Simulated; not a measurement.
# CHBSi (singlet): correlated methods under varied settings

Aim: run CHBSi (singlet) at one geometry under a spread of methods and options, and see what each costs and gives.

Method: the settings change from run to run; program: unnamed code, Gaussian basis.

18 further runs of the same task are left out: 5 that didn't finish, 13 set aside as unsound or not needed.

**1. What is computed**

The geometry is a PBE0/def2-TZVP stationary point (not a proven minimum) of the parent state, kept for this charge and spin.

4 atoms, charge 0, spin multiplicity 1.

Atoms are counted from 1 here; the program's logs count them from 0.

Bond lengths: B1–Si2 2.104 Å, B1–C3 1.413 Å, Si2–C3 1.748 Å, Si2–H4 1.507 Å. Angles: Si2–B1–C3 55.5°, B1–Si2–C3 41.8°, B1–Si2–H4 159.6°, C3–Si2–H4 117.8°, B1–C3–Si2 82.7°.

**2. CCSDT(Q)/B on UHF/STO-3G**

The input, in.yaml:

```yaml
crystal:
  periodic: [false, false, false]
  atoms:
    - {symbol: B, position_ang: [0.000000, -0.542119, 1.311636]}
    - {symbol: Si, position_ang: [0.000000, -0.137461, -0.752718]}
    - {symbol: C, position_ang: [0.000000, 0.754866, 0.750494]}
    - {symbol: H, position_ang: [0.000000, 0.649881, -2.037416]}
basis:
  gaussian: {orbitals: STO-3G}
magnetization: {spin_polarized: true, initial_magnetization: 0}
correlation: {method: ccsdt_q_b, electrons: valence}
```

The run is started by

```
$ dft run in.yaml --threads 1 --pin off --events-out ev --progress --plain --max-ram 2393MiB
```

What it wrote, cut to the lines that bear on the results:

```text
Functional definition: HF
  name "HF"
  cite "Fock, Z. Phys. 61, 126 (1930) doi:10.1007/BF01340294"
  parent pbe
[...]
358 factors; integrals over basis functions are off by at most 2.8e-8 eV
[...]
mean field -9460.74099242 eV, -347.6758187509 hartree, gradient 2.1e-6 eV, S^2 1.236889; 19 other end points of the search recorded, 0 dependent functions left out
determinant -9460.74099242 eV, -347.6758187509 hartree, with singles and doubles -9465.16900246 eV, -347.8385451186 hartree
determinant -9458.16506622 eV, -347.5811552090 hartree, with singles and doubles -9462.74568298 eV, -347.7494897701 hartree
determinant -9458.14742913 eV, -347.5805070579 hartree, with singles and doubles -9462.74313451 eV, -347.7493961155 hartree
determinant -9457.84892800 eV, -347.5695373439 hartree, with singles and doubles -9461.77065301 eV, -347.7136580797 hartree
determinant -9457.66318626 eV, -347.5627114608 hartree, with singles and doubles -9462.46651525 eV, -347.7392305455 hartree
determinant -9457.47722011 eV, -347.5558773306 hartree, with singles and doubles -9464.27248626 eV, -347.8055987556 hartree
determinant -9457.38570619 eV, -347.5525142562 hartree, with singles and doubles -9461.37419862 eV, -347.6990886496 hartree
determinant -9457.32221730 eV, -347.5501810826 hartree, with singles and doubles -9461.24004265 eV, -347.6941585085 hartree
7 core orbitals not correlated: weight in the atoms' cores, before any rotation towards them, 0.999 or more for the frozen orbitals, at most 0.000 for the correlated occupied ones
reference -9460.74099242 eV, -347.6758187509 hartree; 6, 6 occupied and 7, 7 virtual orbitals, 358 factors
second order -3.41606171 eV of doubles, -0.00000000 eV of singles
cycle   1  -3.79314226 eV  change   -3.8e-1 eV  update   1.2e-1
[...]
cycle  41  -4.77044487 eV  change    6.5e-7 eV  update   1.8e-7
perturbative correction -0.03217556 eV, -0.0011824302 hartree
WARN: the results are in doubt because among natural orbitals full CI differs from the method by +0.095 eV
Total energy: -9465.54361286 eV, -347.8523117967 hartree
In doubt: among natural orbitals full CI differs from the method by +0.095 eV
```

Wall time 7 s (1 thread of Arm Neoverse N1, shared host).

From the report: ⟨S²⟩ of the determinant 1.237 (pure singlet: 0.00); correlation -4.8026 eV; T1 0.056; largest double amplitude 0.17. The determinant is far from a pure spin state, so its energy mixes those of several spin states (harmless only where they are near-degenerate, as at dissociation). Mind the lines of doubt at the end of the log.

**3. BCCD(T) on RHF/cc-pVDZ**

Changes to in.yaml since step 2:

```diff
@@ -8,4 +8,7 @@
 basis:
-  gaussian: {orbitals: STO-3G}
-magnetization: {spin_polarized: true, initial_magnetization: 0}
-correlation: {method: ccsdt_q_b, electrons: valence}
+  gaussian: {orbitals: cc-pVDZ}
+magnetization: {spin_polarized: false}
+correlation: {method: bccd_t, electrons: outside_noble_gas}
+accuracy: high
+scf: {lower_state_search: light}
+output: {forces: true}
```

Launched as before.

What it wrote, cut to the lines that bear on the results:

```text
Functional definition: HF
  name "HF"
  cite "Fock, Z. Phys. 61, 126 (1930) doi:10.1007/BF01340294"
  parent pbe
[...]
1126 factors; integrals over basis functions are off by at most 3.7e-9 eV
[...]
mean field -9572.72077000 eV, -351.7909996743 hartree, gradient 4.4e-8 eV, S^2 0.000000; 3 other end points of the search recorded, 0 dependent functions left out; unrestricted orbitals would lower it
[...]
unrestricted determinant -9574.61701710 eV, -351.8606854701 hartree, S^2 1.1578
7 core orbitals not correlated: weight in the atoms' cores, before any rotation towards them, 1.000 or more for the frozen orbitals, at most 0.000 for the correlated occupied ones
reference -9572.72077000 eV, -351.7909996743 hartree; 6, 6 occupied and 38, 38 virtual orbitals, 1126 factors
second order -8.54353334 eV of doubles, -0.00000000 eV of singles
cycle   1  -8.54444716 eV  change   -9.1e-4 eV  update   1.3e-1
[...]
cycle  35  -9.14862585 eV  change  -2.6e-10 eV  update  6.3e-10
perturbative correction -0.84018118 eV, -0.0308760889 hartree
[...]
Total energy: -9582.70957702 eV, -352.1580815618 hartree
Atom 0 at     0.000000    -0.542119     1.311636 Å, force    -0.000000    -0.679716    -0.665218 eV/Å
Atom 1 at     0.000000    -0.137461    -0.752718 Å, force     0.000000     0.294539     0.624213 eV/Å
Atom 2 at     0.000000     0.754866     0.750494 Å, force    -0.000000     0.810667     0.577109 eV/Å
Atom 3 at     0.000000     0.649881    -2.037416 Å, force     0.000000    -0.425491    -0.536104 eV/Å
Dipole moment:    -0.000000    -0.335895    -0.435921 e Å
```

It took 18 s on 1 thread of Arm Neoverse N1, shared host.

From the report: correlation -9.9888 eV; largest double amplitude 0.26.

**4. BCCD on UHF/cc-pVDZ**

Changes to in.yaml since step 3:

```diff
@@ -9,6 +9,4 @@
   gaussian: {orbitals: cc-pVDZ}
-magnetization: {spin_polarized: false}
-correlation: {method: bccd_t, electrons: outside_noble_gas}
+magnetization: {spin_polarized: true, initial_magnetization: 0}
+correlation: {method: bccd, electrons: valence}
 accuracy: high
-scf: {lower_state_search: light}
-output: {forces: true}
```

The command is unchanged.

What it wrote, cut to the lines that bear on the results:

```text
Functional definition: HF
  name "HF"
  cite "Fock, Z. Phys. 61, 126 (1930) doi:10.1007/BF01340294"
  parent pbe
[...]
1126 factors; integrals over basis functions are off by at most 3.7e-9 eV
[...]
mean field -9574.61701711 eV, -351.8606854701 hartree, gradient 2.1e-8 eV, S^2 1.157798; 15 other end points of the search recorded, 0 dependent functions left out
determinant -9574.61701711 eV, -351.8606854701 hartree, with singles and doubles -9582.31956776 eV, -352.1437489857 hartree
determinant -9573.01350418 eV, -351.8017574571 hartree, with singles and doubles -9581.81278224 eV, -352.1251249612 hartree
determinant -9572.31880792 eV, -351.7762278404 hartree, with singles and doubles -9579.82018867 eV, -352.0518984984 hartree
determinant -9572.27416659 eV, -351.7745873017 hartree, with singles and doubles -9580.02585800 eV, -352.0594567069 hartree
determinant -9571.50138592 eV, -351.7461881358 hartree, with singles and doubles -9579.03540470 eV, -352.0230582193 hartree
determinant -9574.61701711 eV, -351.8606854701 hartree, with singles and doubles -9582.32502537 eV, -352.1439495490 hartree
determinant -9573.01350418 eV, -351.8017574571 hartree, with singles and doubles -9581.91795426 eV, -352.1289899618 hartree
7 core orbitals not correlated: weight in the atoms' cores, before any rotation towards them, 1.000 or more for the frozen orbitals, at most 0.000 for the correlated occupied ones
reference -9574.61701711 eV, -351.8606854701 hartree; 6, 6 occupied and 38, 38 virtual orbitals, 1126 factors
second order -6.82302631 eV of doubles, -0.00000000 eV of singles
cycle   1  -7.65097312 eV  change    5.7e-2 eV  update   2.0e-2
[...]
cycle  35  -7.66142228 eV  change  -3.0e-10 eV  update   1.1e-9
WARN: the results are in doubt because among natural orbitals full CI differs from the method by -0.101 eV
Total energy: -9582.27843939 eV, -352.1422375459 hartree
In doubt: among natural orbitals full CI differs from the method by -0.101 eV
```

Run time: 43 s. Hardware: 1 thread of Arm Neoverse N1, shared host; peak memory 0.25 GiB.

From the report: ⟨S²⟩ of the determinant 1.158 (pure singlet: 0.00); correlation -7.6614 eV; largest double amplitude 0.06. The determinant is far from a pure spin state, so its energy mixes those of several spin states (harmless only where they are near-degenerate, as at dissociation). Mind the lines of doubt at the end of the log.

**5. CCSDT on UHF/6-31G**

Changes to in.yaml since step 4:

```diff
@@ -8,5 +8,4 @@
 basis:
-  gaussian: {orbitals: cc-pVDZ}
+  gaussian: {orbitals: 6-31G}
 magnetization: {spin_polarized: true, initial_magnetization: 0}
-correlation: {method: bccd, electrons: valence}
-accuracy: high
+correlation: {method: ccsdt, electrons: valence, diis_vectors: 2}
```

Same command.

What it wrote, cut to the lines that bear on the results:

```text
Functional definition: HF
  name "HF"
  cite "Fock, Z. Phys. 61, 126 (1930) doi:10.1007/BF01340294"
  parent pbe
[...]
742 factors; integrals over basis functions are off by at most 1.8e-7 eV
[...]
mean field -9572.06346459 eV, -351.7668441459 hartree, gradient 2.3e-6 eV, S^2 1.173564; 15 other end points of the search recorded, 0 dependent functions left out
determinant -9572.06346459 eV, -351.7668441459 hartree, with singles and doubles -9577.37339380 eV, -351.9619804455 hartree
determinant -9570.84268346 eV, -351.7219812670 hartree, with singles and doubles -9576.71126637 eV, -351.9376477110 hartree
determinant -9569.38594799 eV, -351.6684472257 hartree, with singles and doubles -9574.40281366 eV, -351.8528136388 hartree
determinant -9569.34746711 eV, -351.6670330796 hartree, with singles and doubles -9575.09582849 eV, -351.8782814639 hartree
determinant -9569.31256344 eV, -351.6657503935 hartree, with singles and doubles -9574.35539938 eV, -351.8510711960 hartree
determinant -9570.09246784 eV, -351.6944113516 hartree, with singles and doubles -9577.05721268 eV, -351.9503610036 hartree
7 core orbitals not correlated: weight in the atoms' cores, before any rotation towards them, 1.000 or more for the frozen orbitals, at most 0.000 for the correlated occupied ones
reference -9572.06346459 eV, -351.7668441459 hartree; 6, 6 occupied and 20, 20 virtual orbitals, 742 factors
second order -4.50362188 eV of doubles, -0.00000000 eV of singles
cycle   1  -4.75336627 eV  change   -2.5e-1 eV  update   1.2e-1
[...]
cycle  73  -5.69531370 eV  change    6.4e-7 eV  update   1.3e-6
Total energy: -9577.75877829 eV, -351.9761430639 hartree
```

Run time: 27 s. Hardware: 1 thread of Arm Neoverse N1, shared host.

From the report: ⟨S²⟩ of the determinant 1.174 (pure singlet: 0.00); correlation -5.6953 eV; T1 0.056; largest double amplitude 0.09. The determinant is far from a pure spin state, so its energy mixes those of several spin states (harmless only where they are near-degenerate, as at dissociation).

**6. BCCD(T) on UHF/cc-pVDZ**

Changes to in.yaml since step 5:

```diff
@@ -8,4 +8,5 @@
 basis:
-  gaussian: {orbitals: 6-31G}
+  gaussian: {orbitals: cc-pVDZ}
 magnetization: {spin_polarized: true, initial_magnetization: 0}
-correlation: {method: ccsdt, electrons: valence, diis_vectors: 2}
+correlation: {method: bccd_t, electrons: outside_noble_gas}
+output: {forces: true}
```

Same command.

What it wrote, cut to the lines that bear on the results:

```text
Functional definition: HF
  name "HF"
  cite "Fock, Z. Phys. 61, 126 (1930) doi:10.1007/BF01340294"
  parent pbe
[...]
493 factors; integrals over basis functions are off by at most 1.1e-3 eV
[...]
mean field -9574.61695685 eV, -351.8606832558 hartree, gradient 2.8e-6 eV, S^2 1.157798; 15 other end points of the search recorded, 0 dependent functions left out
determinant -9574.61695685 eV, -351.8606832558 hartree, with singles and doubles -9582.31951259 eV, -352.1437469582 hartree
determinant -9573.01344021 eV, -351.8017551062 hartree, with singles and doubles -9581.81270329 eV, -352.1251220600 hartree
determinant -9572.31874847 eV, -351.7762256556 hartree, with singles and doubles -9579.82013091 eV, -352.0518963757 hartree
determinant -9572.27410009 eV, -351.7745848580 hartree, with singles and doubles -9580.02580267 eV, -352.0594546735 hartree
[...]
7 core orbitals not correlated: weight in the atoms' cores, before any rotation towards them, 1.000 or more for the frozen orbitals, at most 0.000 for the correlated occupied ones
reference -9574.61695685 eV, -351.8606832558 hartree; 6, 6 occupied and 38, 38 virtual orbitals, 493 factors
second order -6.82300484 eV of doubles, -0.00000000 eV of singles
cycle   1  -7.65097867 eV  change    5.7e-2 eV  update   2.0e-2
[...]
cycle  22  -7.66142775 eV  change   -7.8e-8 eV  update   5.5e-7
perturbative correction -0.54047462 eV, -0.0198620758 hartree
[...]
Total energy: -9582.81885922 eV, -352.1620976084 hartree
Atom 0 at     0.000000    -0.542119     1.311636 Å, force     0.000000    -1.073303     0.377864 eV/Å
Atom 1 at     0.000000    -0.137461    -0.752718 Å, force     0.000000    -0.040264    -0.364718 eV/Å
Atom 2 at     0.000000     0.754866     0.750494 Å, force    -0.000000     1.261398     0.320510 eV/Å
Atom 3 at     0.000000     0.649881    -2.037416 Å, force     0.000000    -0.147831    -0.333656 eV/Å
Dipole moment:    -0.000000    -0.234758    -0.365467 e Å
```

Run time: 32 s. Hardware: 1 thread of Arm Neoverse N1, shared host.

From the report: ⟨S²⟩ of the determinant 1.158 (pure singlet: 0.00); correlation -8.2019 eV; largest double amplitude 0.06. The determinant is far from a pure spin state, so its energy mixes those of several spin states (harmless only where they are near-degenerate, as at dissociation).

**7. The runs in one table**

 † marks a result that the program doubts.

```csv
level,correlated,functions,energy (eV),time
CCSDT(Q)/B on UHF/STO-3G †,valence,20,-9465.5436,7 s
BCCD(T) on RHF/cc-pVDZ,outside noble gas,51,-9582.7096,18 s
BCCD on UHF/cc-pVDZ †,valence,51,-9582.2784,43 s
CCSDT on UHF/6-31G,valence,33,-9577.7588,27 s
BCCD(T) on UHF/cc-pVDZ,outside noble gas,51,-9582.8189,32 s
```

**8. What came out**

| quantity | value |
| --- | --- |
| runs | 5 |
| quickest | CCSDT(Q)/B on UHF/STO-3G †, 7 s |
| slowest | BCCD on UHF/cc-pVDZ †, 43 s |

What this shows: Total energies in different bases, with other cores or another treatment of relativity can't be set against each other. BCCD on UHF/cc-pVDZ † took 6 times as long as CCSDT(Q)/B on UHF/STO-3G †; the jobs differ in more than the method.
